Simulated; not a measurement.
CsHgCl$_{3}$ (cubic perovskite): measured values beside static-lattice DFT from the program (plane waves, PAW), each functional on its own relaxed cell.

Basis and source of the measured values:
- a, V: temperature not stated; as given in Roberto L. Moreira, Anderson Dias, Journal of Physics and Chemistry of Solids (2007), arXiv:cond-mat/0703451

```json
[
 {"quantity": "a (Å)", "measured": "?", "PBE": "5.397"},
 {"quantity": "V (Å³/atom)", "measured": "?", "PBE": "31.43"}
]
```

### Question
Some entries are withheld; supply them.

### Answer

- a (Å), measured: 5.410
- V (Å³/atom), measured: 31.67

Where the basis is not the static lattice, differences also hold thermal and zero-point effects, which the calculations leave out.

Standing as an ambient phase not checked: CsHgCl3, cubic perovskite. The cell was relaxed under the symmetry of its start. Spin–orbit coupling is left out wherever it is not named.

Potentials: the later of the program's two PAW sets.

The program is a plane-wave DFT code.
